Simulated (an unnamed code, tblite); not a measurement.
## Ladder of methods for the bulk modulus of zinc-blende AlSb

Reference value: 58.2 GPa (measured, temperature not stated, not corrected to a static lattice; as tabulated in Toher et al. (2017), arXiv:1611.05714).

**Question.** What do GFN1-xTB, LDA, PBE, PBEsol-D3(BJ), PBE0 give, and how far is each from the reference?

**Answer.** 
| level (code) | value (GPa) | cell (Å³/atom) | difference (%) |
|---|---|---|---|
| GFN1-xTB (tblite) | 72.6 | 26.01 | +25 |
| LDA (unnamed code) | 56.4 | 28.47 | -3.1 |
| PBE (unnamed code) | 49.3 | 30.15 | -15.3 |
| PBEsol-D3(BJ) (unnamed code) | 57.9 | 28.30 | -0.5 |
| PBE0 (unnamed code) | 57.1 | 29.29 | -1.9 |

The reference's temperature isn't stated, so close values are not ranked against it.

The reference isn't brought to a static lattice, while the calculations are for one, so the differences are not the levels' errors alone. A static lattice is as a rule stiffer than a warm one, by over a tenth in soft solids.  GFN1-xTB: the method was fitted mainly to molecules. GFN1-xTB: the run uses a supercell at the zone centre in place of a k mesh. Each level is taken at its own relaxed cell. Cutoffs and k meshes differ between the levels. The unnamed code's density-functional and Hartree–Fock values are scalar-relativistic unless marked +SOC, with PAW data made under PBE.

Differences are worked out from the printed values.

The unnamed code is a quantum-chemistry and plane-wave program.
